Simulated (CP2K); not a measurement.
# C2H5N (N-methylmethanimine): PBE/TZV2P-MOLOPT-PBE-GTH (core potential), part 2 of 2

CP2K 2026.2.

### Step 3. The distorted shape, same level

mol.inp reads:

```
&GLOBAL
  PROJECT_NAME mol
  RUN_TYPE ENERGY
  PRINT_LEVEL MEDIUM
&END

&FORCE_EVAL
  METHOD QS
  &DFT
    BASIS_SET_FILE_NAME BASIS_MOLOPT_UZH
    POTENTIAL_FILE_NAME POTENTIAL_UZH
    &QS
      METHOD GPW
      EPS_DEFAULT 1.0E-10
    &END
    # plane-wave cutoff in Ry
    &MGRID
      CUTOFF 400
      REL_CUTOFF 50
      NGRIDS 4
    &END
    &POISSON
      PERIODIC NONE
      POISSON_SOLVER WAVELET
    &END
    &SCF
      SCF_GUESS ATOMIC
      EPS_SCF 1.0E-06
      MAX_SCF 50
      &OT
        MINIMIZER DIIS
        PRECONDITIONER FULL_ALL
      &END
      &OUTER_SCF
        EPS_SCF 1.0E-06
        MAX_SCF 10
      &END
    &END
    &XC
      &XC_FUNCTIONAL PBE
      &END
    &END
    &PRINT
      &MOMENTS
        PERIODIC F
        REFERENCE COM
        MAX_MOMENT 1
      &END
      &MO_CUBES
        NLUMO 5
        NHOMO -1
        WRITE_CUBE F
      &END
      &HIRSHFELD OFF
      &END
    &END
  &END
  # atoms, cell and kinds
  &SUBSYS
    &CELL
      ABC 13.1 13.1 13.1
      PERIODIC NONE
    &END
    &COORD
      UNIT bohr
      C     -1.0942024     1.4873486    -1.6660525
      N      1.0908879     0.6649398    -1.2297147
      C      1.4266922    -0.9931059     0.8990618
      H     -2.9955939     0.9301232    -0.3286234
      H     -1.4009050     2.7443944    -3.2677843
      H     -0.3243280    -1.3619804     1.9565525
      H      2.2062042    -2.7885347     0.2374687
      H      2.8277352    -0.1740986     2.1776505
    &END
    &TOPOLOGY
      &CENTER_COORDINATES
      &END
    &END
    &KIND C
      BASIS_SET TZV2P-MOLOPT-PBE-GTH-q4
      POTENTIAL GTH-PBE-q4
    &END
    &KIND N
      BASIS_SET TZV2P-MOLOPT-PBE-GTH-q5
      POTENTIAL GTH-PBE-q5
    &END
    &KIND H
      BASIS_SET TZV2P-MOLOPT-PBE-GTH-q1
      POTENTIAL GTH-PBE-q1
    &END
  &END
&END
```

On the command line:

```console
$ OMP_NUM_THREADS=1 cp2k.psmp mol.inp > mol.out
```

Log:

```text
CP2K| version string:                                       CP2K version 2026.2
 CP2K| Input file name                                                   mol.inp

 GLOBAL| Basis set file name                                    BASIS_MOLOPT_UZH
 GLOBAL| Potential file name                                       POTENTIAL_UZH
 GLOBAL| Coordinate file name                                      __STD_INPUT__
 GLOBAL| Method name                                                        CP2K
 GLOBAL| Project name                                                        mol
 GLOBAL| Run type                                                         ENERGY
 GLOBAL| FFT library                                                       FFTW3
 GLOBAL| Diagonalization library                                       ScaLAPACK
 GLOBAL| Global print level                                               MEDIUM
 GLOBAL| Total number of message passing processes                             1
 GLOBAL| Number of threads for this process                                    1
 GLOBAL| CPU model name                                                  UNKNOWN

 CELL| Volume [angstrom^3]:                                          2248.091000
 CELL| Vector a [angstrom]:      13.100     0.000     0.000   |a| =    13.100000
 CELL| Vector b [angstrom]:       0.000    13.100     0.000   |b| =    13.100000
 CELL| Vector c [angstrom]:       0.000     0.000    13.100   |c| =    13.100000
 CELL| Angle (b,c), alpha [degree]:                                    90.000000
 CELL| Angle (a,c), beta  [degree]:                                    90.000000
 CELL| Angle (a,b), gamma [degree]:                                    90.000000
 CELL| Numerically orthorhombic:                                             YES
 CELL| Periodicity                                                          NONE

 GENERATE|  Preliminary Number of Bonds generated:                             0
 GENERATE|  Achieved consistency in connectivity generation.

 DFT| Spin restricted Kohn-Sham (RKS) calculation                            RKS
 DFT| Multiplicity                                                             1
 DFT| Number of spin states                                                    1
 DFT| Charge                                                                   0
 DFT| Self-interaction correction (SIC)                                       NO
 DFT| Cutoffs: density                                              1.000000E-10
 DFT|          gradient                                             1.000000E-10
 DFT|          tau                                                  1.000000E-10
 DFT|          cutoff_smoothing_range                               0.000000E+00
 DFT| XC density smoothing                                                  NONE
 DFT| XC derivatives                                                          PW

 FUNCTIONAL| PBE:

 QS| Method:                                                                 GPW
 QS| Density plane wave grid type                        NON-SPHERICAL FULLSPACE
 QS| Number of grid levels:                                                    4
 QS| Density cutoff [a.u.]:                                                200.0
 QS| Multi grid cutoff [a.u.]: 1) grid level                               200.0
 QS|                           2) grid level                                66.7
 QS|                           3) grid level                                22.2
 QS|                           4) grid level                                 7.4
 QS| Grid level progression factor:                                          3.0
 QS| Relative density cutoff [a.u.]:                                        25.0
 QS| Interaction thresholds: eps_pgf_orb:                                1.0E-05
 QS|                         eps_filter_matrix:                          0.0E+00
 QS|                         eps_core_charge:                            1.0E-12
 QS|                         eps_rho_gspace:                             1.0E-10
 QS|                         eps_rho_rspace:                             1.0E-10
 QS|                         eps_gvg_rspace:                             1.0E-05
 QS|                         eps_ppl:                                    1.0E-02
 QS|                         eps_ppnl:                                   1.0E-07

 ATOMIC KIND INFORMATION

  1. Atomic kind: C                                     Number of atoms:       2

     Orbital Basis Set                                   TZV2P-MOLOPT-PBE-GTH-q4

       Number of orbital shell sets:                                           1
       Number of orbital shells:                                               9
       Number of primitive Cartesian functions:                                5
       Number of Cartesian basis functions:                                   34
       Number of spherical basis functions:                                   29
       Norm type:                                                              2

       Atomic covalent radius [Angstrom]:                                  0.770

       Atomic van der Waals radius [Angstrom]:                             1.700

     GTH Potential information for                                    GTH-PBE-q4
       Gaussian exponent of the core charge distribution:               4.362265
       Electronic configuration (s p d ...):                       2   2   0   0

  2. Atomic kind: N                                     Number of atoms:       1

     Orbital Basis Set                                   TZV2P-MOLOPT-PBE-GTH-q5

[... 97 lines left out ...]
 Atomic guess: The first density matrix is obtained in terms of atomic orbitals
               and electronic configurations assigned to each atomic kind

 [... atomic calculations of the guess ...]

 Re-scaling the density matrix to get the right number of electrons
                  # Electrons              Trace(P)               Scaling factor
                           18                18.000                        1.000

 Number of electrons:                                                         18
 Number of occupied orbitals:                                                  9
 Number of molecular orbitals:                                                 9

 Number of orbital functions:                                                157
 Number of independent orbital functions:                                    157

 SCF WAVEFUNCTION OPTIMIZATION

  ----------------------------------- OT ---------------------------------------
  Minimizer      : DIIS                : direct inversion
                                         in the iterative subspace
                                         using   7 DIIS vectors
                                         safer DIIS on
  Preconditioner : FULL_ALL            : diagonalization, state selective
  Precond_solver : DEFAULT
  stepsize       :    0.15000000                  energy_gap     :    0.08000000
  eps_taylor     :   0.10000E-15                  max_taylor     :             4
  ----------------------------------- OT ---------------------------------------

  Step     Update method      Time    Convergence         Total energy    Change
  ------------------------------------------------------------------------------
     1 OT DIIS     0.15E+00    4.1     0.15753350       -21.8947881880 -2.19E+01
     2 OT DIIS     0.15E+00    3.4     0.12949191       -22.8757858961 -9.81E-01
     3 OT DIIS     0.15E+00    3.3     0.05909605       -24.0509133252 -1.18E+00
[... 21 lines of this table left out ...]
    25 OT DIIS     0.15E+00    3.3     0.00000090       -24.2533625625 -9.11E-11

  *** SCF run converged in    25 steps ***

  Electronic density on regular grids:        -18.0000000000        0.0000000000
  Core density on regular grids:               17.9999999988       -0.0000000012
  Total charge density on r-space grids:       -0.0000000012
  Total charge density g-space grids:          -0.0000000012

  Overlap energy of the core charge distribution:               0.00000180696268
  Self energy of the core charge distribution:                -58.54246032186245
  Core Hamiltonian energy:                                     18.01928977282058
  Hartree energy:                                              24.00314461707681
  Exchange-correlation energy:                                 -7.73333843753968

  Total energy:                                               -24.25336256254205

  outer SCF iter =    1 RMS gradient =   0.90E-06 energy =        -24.2533625625
  outer SCF loop converged in   1 iterations or   25 steps

 !-----------------------------------------------------------------------------!
                     Mulliken Population Analysis

 #  Atom  Element  Kind  Atomic population                           Net charge
       1     C        1          3.671893                              0.328107
       2     N        2          5.508087                             -0.508087
       3     C        1          3.690169                              0.309831
[... 4 lines of this table left out ...]
       8     H        3          0.998759                              0.001241
 # Total charge                             18.000000                  0.000000

 !-----------------------------------------------------------------------------!

 ELECTRIC/MAGNETIC MOMENTS
  Reference Point [Bohr]             12.91647123     12.73865026     12.32708626
  Charges
    Electronic=    -18.00000000    Core=    18.00000000    Total=     0.00000000
  Dipoles are based on the traditional operator.
  Dipole moment [Debye]
    X= -0.8940651E+00 Y= -0.3485654E+00 Z=  0.7404100E+00  Total=      1.2120467

  Eigenvalues of the occupied subspace spin            1
 ---------------------------------------------
      -0.84989994     -0.64773803     -0.51431738     -0.42084379
      -0.41156193     -0.39368242     -0.33084202     -0.27663316
      -0.21832770
 Fermi Energy [eV] :   -5.940999

  Using OT eigensolver for additional unoccupied orbitals spin            1
  Lowest Eigenvalues of the unoccupied subspace spin            1
 -----------------------------------------------------
 WARNING : did not converge in ot_eigensolver
 number of iterations          299  exceeded maximum
 current gradient / target gradient   1.5995631524061887E-004  /    1.0000000000000001E-005
      -0.05151466      0.04411667      0.06986184      0.09283256
       0.09815152

 HOMO - LUMO gap [eV] :    4.539214

 ENERGY| Total FORCE_EVAL ( QS ) energy [hartree]            -24.253362562542048

 MEMORY| Estimated peak process memory [MiB]                                1319

 -------------------------------------------------------------------------------
 ----                             MULTIGRID INFO                            ----
 -------------------------------------------------------------------------------
 count for grid        1:          31161          cutoff [a.u.]          200.00
 count for grid        2:          15955          cutoff [a.u.]           66.67
 count for grid        3:           7929          cutoff [a.u.]           22.22
 count for grid        4:           3852          cutoff [a.u.]            7.41
 total gridlevel count  :          58897

 -------------------------------------------------------------------------------
 -                                                                             -
 -                                T I M I N G                                  -
 -                                                                             -
 -------------------------------------------------------------------------------
 SUBROUTINE                       CALLS  ASD         SELF TIME        TOTAL TIME
                                MAXIMUM       AVERAGE  MAXIMUM  AVERAGE  MAXIMUM
 CP2K                                 1  1.0    0.222    0.222   89.352   89.352
 qs_energies                          1  2.0    0.000    0.000   87.992   87.992
 scf_env_do_scf                       1  3.0    0.000    0.000   85.769   85.769
 scf_env_do_scf_inner_loop           25  4.0    0.002    0.002   81.627   81.627
 qs_ks_update_qs_env                 26  5.0    0.000    0.000   74.919   74.919
 rebuild_ks_matrix                   25  6.0    0.000    0.000   74.917   74.917
 qs_ks_build_kohn_sham_matrix        25  7.0    0.003    0.003   74.916   74.916
 fft_wrap_pw1pw2                    481 10.1    0.009    0.009   53.580   53.580
 fft_wrap_pw1pw2_200                328 11.4    6.070    6.070   52.091   52.091
 qs_vxc_create                       25  8.0    0.001    0.001   39.772   39.772
 xc_vxc_pw_create                    25  9.0    0.514    0.514   39.772   39.772
 fft3d_s                            482 12.1   25.922   25.922   25.929   25.929
 xc_pw_derive                       150 11.0    0.002    0.002   25.795   25.795
 pw_poisson_solve                    25  8.0    2.047    2.047   24.313   24.313
 xc_rho_set_and_dset_create          25 10.0    0.348    0.348   20.120   20.120
 -------------------------------------------------------------------------------

 -------------------------------------------------------------------------------
```

Run time: 90 s. Hardware: 1 thread of Arm Neoverse V1, shared host; peak memory 1.4 GiB.

### Step 4. Results

This closing draws on all 2 parts.

Level: PBE/TZV2P-MOLOPT-PBE-GTH (core potential).

| quantity | value |
| --- | --- |
| first shape: total energy | -24.26305 Eh |
| first shape: dipole moment | 1.43 D |
| first shape: HOMO energy | -5.82 eV |
| first shape: LUMO energy | -1.38 eV |
| first shape: HOMO–LUMO gap | 4.44 eV |
| distorted shape: total energy | -24.25336 Eh |
| distorted shape: dipole moment | 1.21 D |
| distorted shape: HOMO energy | -5.94 eV |
| distorted shape: LUMO energy | -1.40 eV |
| distorted shape: HOMO–LUMO gap | 4.54 eV |
| energy change with the C1–H4 bond stretched from 1.100 to 1.265 Å | 0.264 eV |

With the C1–H4 bond stretched from 1.100 to 1.265 Å the energy rises by 0.26 eV (6.1 kcal/mol). The first shape isn't relaxed at this level, so the change isn't measured from a minimum. Experiment gives 1.53 D for the dipole moment (NIST CCCBDB), so the computed value is 0.10 D (6 %) too low.
